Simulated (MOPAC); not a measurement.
Input file for MOPAC: PM6 on C2H4O (SMILES CC=O), a point of a bond scan (R = 3.451 Å).

```
PM6 1SCF PRECISE CHARGE=0 THREADS=1
C2H4O

C     -1.15037850 1     0.20769408 1    -0.11331610 1
C      2.22842587 1     0.36333531 1     0.57069481 1
O      3.02066195 1    -0.50548184 1     0.31583741 1
H     -1.43028671 1     1.04635576 1    -0.75764252 1
H     -1.71561712 1     0.32455329 1     0.81604271 1
H     -1.40678075 1    -0.73523191 1    -0.59229731 1
H      2.56548961 1     1.30156824 1     1.06214847 1
```

The log:

```
*******************************************************************************
 **                                                                           **
 **                              MOPAC v23.2.5                                **
 **                                                                           **
 *******************************************************************************
 ** MOPAC's Digital Object Identifier: https://doi.org/10.5281/zenodo.6511958 **
 **                                                                           **
 ** Please cite the open-source release paper for use of this MOPAC version:  **
 ** J. E. Moussa and J. J. P. Stewart (2026)                                  **
 ** MOPAC: An open-source semiempirical molecular orbital program             **
 ** J. Open Source Softw., 11(119), 8025, https://doi.org/10.21105/joss.08025 **
 *******************************************************************************

                              PM6 CALCULATION RESULTS

 *******************************************************************************
 *  PM6        - The PM6 Hamiltonian to be used
 *
 *
 *
 *                 CHARGE ON SYSTEM = 0
 *
 *
 *
 *  PRECISE    - TIGHTER CRITERIA TO BE USED
 *  1SCF       - DO 1 SCF AND THEN STOP
 *  THREADS=1  - MULTI-THREADING NOT USED
 *  T=         - A TIME OF 172800.0 SECONDS REQUESTED
 *  DUMP=N     - RESTART FILE WRITTEN EVERY 7200.0 SECONDS REQUESTED
 *******************************************************************************
PM6 1SCF PRECISE CHARGE=0 THREADS=1
 C2H4O

   ATOM   CHEMICAL          X               Y               Z
  NUMBER   SYMBOL      (ANGSTROMS)     (ANGSTROMS)     (ANGSTROMS)

     1       C         -1.15037850  *   0.20769408  *  -0.11331610  *
     2       C          2.22842587  *   0.36333531  *   0.57069481  *
     3       O          3.02066195  *  -0.50548184  *   0.31583741  *
     4       H         -1.43028671  *   1.04635576  *  -0.75764252  *
     5       H         -1.71561712  *   0.32455329  *   0.81604271  *
     6       H         -1.40678075  *  -0.73523191  *  -0.59229731  *
     7       H          2.56548961  *   1.30156824  *   1.06214847  *



          CARTESIAN COORDINATES

    NO.       ATOM           X           Y           Z

     1         C         -1.1504      0.2077     -0.1133
     2         C          2.2284      0.3633      0.5707
     3         O          3.0207     -0.5055      0.3158
     4         H         -1.4303      1.0464     -0.7576
     5         H         -1.7156      0.3246      0.8160
     6         H         -1.4068     -0.7352     -0.5923
     7         H          2.5655      1.3016      1.0621

 General Reference for PM6:
 "Optimization of Parameters for Semiempirical Methods V: Modification of NDDO Approximations
 and Application to 70 Elements", J. J. P. Stewart, J. Mol. Mod., 13, 1173-1213 (2007)
 URL: https://link.springer.com/article/10.1007/s00894-007-0233-4

           Empirical Formula: C2 H4 O  =     7 atoms



      MOLECULAR POINT GROUP   :   Cs


      RHF CALCULATION, NO. OF DOUBLY OCCUPIED LEVELS = 9


 -------------------------------------------------------------------------------
 PM6 1SCF PRECISE CHARGE=0 THREADS=1
 C2H4O



     1SCF WAS SPECIFIED, SO BFGS WAS NOT USED
     SCF FIELD WAS ACHIEVED


                              PM6 CALCULATION
                                                       MOPAC v23.2.5 Linux




          FINAL HEAT OF FORMATION =        111.52857 KCAL/MOL =     466.63554 KJ/MOL


          COSMO AREA              =        102.84 SQUARE ANGSTROMS
          COSMO VOLUME            =         79.38 CUBIC ANGSTROMS

          IONIZATION POTENTIAL    =          6.971022 EV
          HOMO LUMO ENERGIES (EV) =         -6.971 -2.536
          NO. OF FILLED LEVELS    =          9
          MOLECULAR WEIGHT        =         44.0530         POINT GROUP:  Cs

          MOLECULAR DIMENSIONS (Angstroms)

            Atom       Atom       Distance
            H     5    O     3     4.83441
            H     7    H     6     3.36195
            H     5    H     4     1.69575


          SCF CALCULATIONS        =          1





   ATOM   CHEMICAL          X               Y               Z
  NUMBER   SYMBOL      (ANGSTROMS)     (ANGSTROMS)     (ANGSTROMS)

     1       C         -1.15037850  *   0.20769408  *  -0.11331610  *
     2       C          2.22842587  *   0.36333531  *   0.57069481  *
     3       O          3.02066195  *  -0.50548184  *   0.31583741  *
     4       H         -1.43028671  *   1.04635576  *  -0.75764252  *
     5       H         -1.71561712  *   0.32455329  *   0.81604271  *
     6       H         -1.40678075  *  -0.73523191  *  -0.59229731  *
     7       H          2.56548961  *   1.30156824  *   1.06214847  *

                             CARTESIAN COORDINATES

   1    C       -1.150378500     0.207694080    -0.113316100
   2    C        2.228425870     0.363335310     0.570694810
   3    O        3.020661950    -0.505481840     0.315837410
   4    H       -1.430286710     1.046355760    -0.757642520
   5    H       -1.715617120     0.324553290     0.816042710
   6    H       -1.406780750    -0.735231910    -0.592297310
   7    H        2.565489610     1.301568240     1.062148470


           Empirical Formula: C2 H4 O  =     7 atoms



      MOLECULAR POINT GROUP   :   Cs


                  EIGENVALUES
 -32.51238 -23.20098 -21.96131 -16.24963 -14.99143 -13.71510 -13.46558 -13.26323
  -6.97102  -2.53593   0.30418   4.20527   4.56782   6.08041   6.22565   6.85017


              NET ATOMIC CHARGES AND DIPOLE CONTRIBUTIONS

  ATOM NO.   TYPE          CHARGE      No. of ELECS.   s-Pop       p-Pop
    1          C          -0.452929        4.4529     1.18426     3.26867
    2          C           0.230265        3.7697     1.34840     2.42133
    3          O          -0.303462        6.3035     1.85233     4.45113
    4          H           0.129477        0.8705     0.87052
    5          H           0.129476        0.8705     0.87052
    6          H           0.135054        0.8649     0.86495
    7          H           0.132119        0.8679     0.86788
 DIPOLE           X         Y         Z       TOTAL
 POINT-CHG.    -0.677     1.888     0.743     2.139
 HYBRID         0.469    -0.135     0.023     0.488
 SUM           -0.208     1.754     0.767     1.925


          ATOMIC ORBITAL ELECTRON POPULATIONS

     Atom    s        px        py        pz
    1  C   1.18426   0.99547   1.13698   1.13622
    2  C   1.34840   0.96235   0.83487   0.62411
    3  O   1.85233   1.46250   1.50098   1.48765
    4  H   0.87052
    5  H   0.87052
    6  H   0.86495
    7  H   0.86788

 **********************
 *                    *
 * JOB ENDED NORMALLY *
 *                    *
 **********************




 == MOPAC DONE ==
```

The run finished.

Cost: very roughly 0.020 core-seconds.
